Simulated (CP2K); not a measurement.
**CClF3 (SMILES FC(F)(F)Cl): r2SCAN/def2-SVPD**

We compute the energy of CClF3. 

Program for the calculation: CP2K 2026.2.

6 further runs of the same task are left out: 6 that didn't finish.

**What was measured.**

NIST CCCBDB quotes, for the gas: dipole moment 0.5 D.

The results are compared with them further down.

### Step 1. The system as given

The species is CClF3 (5 atoms), meant as a singlet with charge 0. SMILES: `FC(F)(F)Cl`. The shape is that of a PBE0-D4/def2-TZVP optimisation.

Bond lengths: F1–C2 1.322 Å, C2–F3 1.322 Å, C2–F4 1.322 Å, C2–Cl5 1.756 Å. Angles: F1–C2–F3 108.7°, F1–C2–F4 108.7°, F1–C2–Cl5 110.2°, F3–C2–F4 108.7°, F3–C2–Cl5 110.2°, F4–C2–Cl5 110.2°.

### Step 2. A single-point energy at r2SCAN/def2-SVPD

The input, gas.inp:

```
&GLOBAL
 PROJECT gas
 RUN_TYPE ENERGY
 PRINT_LEVEL MEDIUM
&END GLOBAL
&FORCE_EVAL
 METHOD Quickstep
 &DFT
  BASIS_SET_FILE_NAME ./def2_svpd.basis
  POTENTIAL_FILE_NAME POTENTIAL
  CHARGE 0
  MULTIPLICITY 1
  ! Quickstep
  &QS
   METHOD GAPW
   EPS_DEFAULT 1.0E-10
  &END QS
  &MGRID
   CUTOFF 280
   REL_CUTOFF 50
   NGRIDS 4
  &END MGRID
  ! cluster boundary conditions
  &POISSON
   PERIODIC NONE
   POISSON_SOLVER MULTIPOLE
  &END POISSON
  &SCF
   SCF_GUESS ATOMIC
   EPS_SCF 1.0E-07
   MAX_SCF 40
   &OT ON
    MINIMIZER CG
    PRECONDITIONER FULL_SINGLE_INVERSE
   &END OT
   &OUTER_SCF
    EPS_SCF 1.0E-07
    MAX_SCF 10
   &END OUTER_SCF
  &END SCF
  &XC
   &XC_FUNCTIONAL
    &MGGA_X_R2SCAN
    &END MGGA_X_R2SCAN
    &MGGA_C_R2SCAN
    &END MGGA_C_R2SCAN
   &END XC_FUNCTIONAL
  &END XC
  ! extra output
  &PRINT
   &MOMENTS
    PERIODIC F
    REFERENCE COM
    MAX_MOMENT 1
   &END MOMENTS
   &MO_CUBES
    NLUMO 3
    NHOMO -1
    WRITE_CUBE F
   &END MO_CUBES
   &LOWDIN ON
   &END LOWDIN
   &HIRSHFELD OFF
   &END HIRSHFELD
  &END PRINT
 &END DFT
 &SUBSYS
  &CELL
   ABC [angstrom] 10.7 11.1 10.7
   PERIODIC NONE
  &END CELL
  &COORD
   F      0.213700     0.019100     1.326100
   C     -0.002200    -0.082500     0.026100
   F     -1.249600    -0.474600    -0.167100
   F      0.811700    -0.999000    -0.468500
   Cl     0.276300     1.463300    -0.758000
  &END COORD
  &TOPOLOGY
   &CENTER_COORDINATES
   &END CENTER_COORDINATES
  &END TOPOLOGY
  &KIND F
   BASIS_SET def2-SVPD
   POTENTIAL ALL
   LEBEDEV_GRID 194
   RADIAL_GRID 100
  &END KIND
  &KIND C
   BASIS_SET def2-SVPD
   POTENTIAL ALL
   LEBEDEV_GRID 194
   RADIAL_GRID 100
  &END KIND
  &KIND Cl
   BASIS_SET def2-SVPD
   POTENTIAL ALL
   LEBEDEV_GRID 194
   RADIAL_GRID 100
  &END KIND
 &END SUBSYS
&END FORCE_EVAL
```

Run with:

```console
$ OMP_NUM_THREADS=1 cp2k.psmp -i gas.inp > gas.out 2>&1
```

Standard output:

```text
CP2K| version string:                                       CP2K version 2026.2
[...]
 GLOBAL| Method name                                                        CP2K
[...]
 GLOBAL| Run type                                                         ENERGY
[...]
 DFT| Spin restricted Kohn-Sham (RKS) calculation                            RKS
 DFT| Multiplicity                                                             1
[...]
 DFT| Charge                                                                   0
[...]
 FUNCTIONAL| MGGA_X_R2SCAN:
[...]
 FUNCTIONAL| MGGA_C_R2SCAN:
[...]
 QS| Method:                                                                GAPW
[...]
 QS| Density cutoff [a.u.]:                                                140.0
[...]
 QS| Relative density cutoff [a.u.]:                                        25.0
[...]
                             - Atoms:                                          5
[...]
                             - Spherical basis functions:                    116
[...]
 Number of electrons:                                                         50
[...]
     1 OT CG       0.80E-01    1.7     0.78837623      -762.1862501441 -7.62E+02
[...]
     6 OT CG       0.12E-02    1.9     0.00000003      -797.2870869974  2.27E-13
  *** SCF run converged in     6 steps ***
[...]
  Overlap energy of the core charge distribution:               0.00000010599671
  Self energy of the core charge distribution:               -541.64534207015492
  Core Hamiltonian energy:                                   -286.72777021120589
  Hartree energy:                                              78.12905776457630
  Exchange-correlation energy:                                -16.14895189192111
[...]
                     Mulliken Population Analysis
 #  Atom  Element  Kind  Atomic population                           Net charge
       1     F        1          9.377859                             -0.377859
       2     C        2          4.431794                              1.568206
       3     F        1          9.378058                             -0.378058
       4     F        1          9.378294                             -0.378294
       5     Cl       3         17.433994                             -0.433994
 # Total charge                             50.000000                  0.000000
[...]
  Dipole moment [Debye]
    X=  0.3892509E-01 Y=  0.2195085E+00 Z= -0.1084779E+00  Total=      0.2479246
[...]
 HOMO - LUMO gap [eV] :    8.052691
 ENERGY| Total FORCE_EVAL ( QS ) energy [hartree]           -797.287086997416395
[...]
```

Run time: 10 min. Hardware: 1 thread of Arm Neoverse V1, shared host; peak memory 0.71 GiB.

### Step 3. What came out

Level: r2SCAN/def2-SVPD.

| quantity | value |
| --- | --- |
| total energy | -797.28709 Eh |
| dipole moment | 0.25 D |
| HOMO energy | -9.00 eV |
| LUMO energy | -0.95 eV |
| HOMO–LUMO gap | 8.05 eV |

In words: Experiment gives 0.50 D for the dipole moment (NIST CCCBDB), so the computed value is 0.25 D (50 %) too low.
